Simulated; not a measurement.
# NO (quartet): inputs that go wrong at distance N1–O2 = 1.115 Å

2 inputs are run for NO (quartet) as typed; the log has to tell whether the result can be used and what must change.

Method: the settings change from run to run; program: unnamed code, Gaussian basis.

17 further runs of the same task are left out: 12 that didn't finish, 5 set aside as unsound or not needed.

### 1 The geometry

The geometry derives from a PBE0/def2-TZVP stationary point (not a proven minimum). One bond is set to the value named and the two fragments are kept rigid.

2 atoms, charge 0, spin multiplicity 4.

Atoms are counted from 1 here; the program's logs count them from 0.

Bond lengths: N1–O2 1.115 Å.

### 2 Attempt 1

in.yaml

```yaml
crystal:
  periodic: [false, false, false]
  atoms:
    - {symbol: N, position_ang: [0.000000, 0.000000, 0.000000]}
    - {symbol: O, position_ang: [0.000000, 0.000000, 1.115000]}
basis:
  gaussian: {orbitals: def2-SVPD}
magnetization: {spin_polarized: false, initial_magnetization: 3}
correlation: {method: fic_mrcisd_q, electrons: all, active_space: {window: {electrons: 2, orbitals: 1}}}
```

Started as:

```sh
$ dft run in.yaml --threads 1 --pin off --events-out ev --progress --plain --max-ram 2393MiB
```

Standard output:

```text
Functional definition: HF
  name "HF"
  cite "Fock, Z. Phys. 61, 126 (1930) doi:10.1007/BF01340294"
  parent pbe
  exchange = exact_x
  correlation = 0
417 factors; integrals over basis functions are off by at most 1.3e-3 eV
mean field evaluation 1: about -3507.2254 eV, gradient 1.5e1 eV
mean field evaluation 2: about -3507.2337 eV, gradient 1.5e1 eV
mean field evaluation 4: about -3508.2452 eV, gradient 7.2e0 eV
mean field evaluation 8: about -3508.5262 eV, gradient 2.0e-1 eV
mean field evaluation 16: about -3508.5714 eV, gradient 7.4e-2 eV
mean field evaluation 32: about -3508.5707 eV, gradient 7.0e-3 eV
mean field -3508.57023820 eV, -128.9375780595 hartree, gradient 1.6e-6 eV, S^2 3.750000; 7 other end points of the search recorded, 0 dependent functions left out
reference -3508.57023820 eV, -128.9375780595 hartree; 9, 6 occupied and 34, 37 virtual orbitals, 417 factors
Error: 2 electrons in 1 orbitals form no window around the highest filled level of the reference
```

Wall time 0.45 s (1 thread of Arm Neoverse V2, shared host).

**Diagnosis.** The run stopped with an error. The active window can't be built from these electrons and orbitals. To mend it, choose counts that fit the spin, the electrons and the basis.

### 3 Attempt 2

in.yaml

```yaml
crystal:
  periodic: [false, false, false]
  atoms:
    - {symbol: N, position_ang: [0.000000, 0.000000, 0.000000]}
    - {symbol: O, position_ang: [0.000000, 0.000000, 1.115000]}
basis:
  gaussian: {orbitals: 6-31G}
correlation: {method: sc_nevpt2, electrons: all, active_space: {window: {electrons: 5, orbitals: 5}}}
magnetization: {spin_polarized: true, initial_magnetization: 3}
```

The command is unchanged.

Standard output:

```text
Error: invalid value for `correlation.active_space`: it starts from restricted Hartree–Fock orbitals; set hamiltonian.xc: hf without magnetization.spin_polarized
```

Run time: 0.03 s. Hardware: 1 thread of Arm Neoverse V2, shared host.

Diagnosis: The run was refused. An active space is asked on unrestricted orbitals. Cure: drop spin_polarized: true.

### 4 Summary

| attempt | level | ended | cause | time |
| --- | --- | --- | --- | --- |
| 1 | MRCISD+Q(2,1)/def2-SVPD | stopped by an error | the active window can't be built from these electrons and orbitals | 0.45 s |
| 2 | NEVPT2(5,5)/6-31G | refused | an active space is asked on unrestricted orbitals | 0.03 s |

1 stopped by an error, 1 refused.
